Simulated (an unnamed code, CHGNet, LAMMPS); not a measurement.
# fcc Ca, cohesive energy

Reference value: 1.86 eV/atom (measured, finite-temperature (and zero-point) corrections as in the cited sets; as tabulated in Jana et al. (2018), arXiv:1807.00350).

**Question.** What do Lennard-Jones kanhaiya2021, CHGNet 0.3.0, LDA, PBE, PBEsol, rVV10, r²SCAN, HSE06, PBE0 give, and how far is each from the reference?

**Answer.** 
| level (code) | value (eV/atom) | cell (Å³/atom) | error (eV/atom) |
|---|---|---|---|
| Lennard-Jones kanhaiya2021 (LAMMPS) | 1.18 | 42.53 | -0.68 |
| CHGNet 0.3.0 (CHGNet) | 1.93 | 42.22 | +0.07 |
| LDA (unnamed code) | 2.20 | 38.01 | +0.34 |
| PBE (unnamed code) | 1.91 | 42.20 | +0.05 |
| PBEsol (unnamed code) | 2.11 | 40.59 | +0.25 |
| rVV10 (unnamed code) | 1.99 | 40.64 | +0.13 |
| r²SCAN (unnamed code) | 2.08 | 43.15 | +0.22 |
| HSE06 (unnamed code) | 1.81 | 43.69 | -0.05 |
| PBE0 (unnamed code) | 1.79 | 43.46 | -0.07 |

Leaving aside Lennard-Jones kanhaiya2021, CHGNet 0.3.0, which can be fitted to such values or carry a doubt: Nearest, and too close to rank with a margin of 0.03 eV/atom (twice that across the reference) picked here for doubts on the reference and the settings: PBE (+0.05 eV/atom), HSE06 (-0.05 eV/atom), PBE0 (-0.07 eV/atom). LDA (+0.34 eV/atom) lies farthest from it. Within 0.1 eV/atom: PBE, HSE06, PBE0. The least costly first-principles kind among them: DFT without exact exchange (PBE).

CHGNet 0.3.0: free atoms can lie outside what these potentials were trained on. CHGNet 0.3.0: the energies of CHGNet 0.3.0 hold corrections fitted to measured formation enthalpies. Each level is taken at its own relaxed cell. Cutoffs and k meshes differ between the levels. The unnamed code's density-functional and Hartree–Fock values are scalar-relativistic unless marked +SOC, with PAW data made under PBE.

Empirical potentials (Lennard-Jones kanhaiya2021) are fitted to chosen data, which need not cover the solid at hand: agreement can be built in, and what lay outside the fit can be far off. Machine-learned potentials (CHGNet 0.3.0) are trained on DFT data, which may include these solids.

Differences are worked out from the printed values.

The unnamed code is a first-principles code.
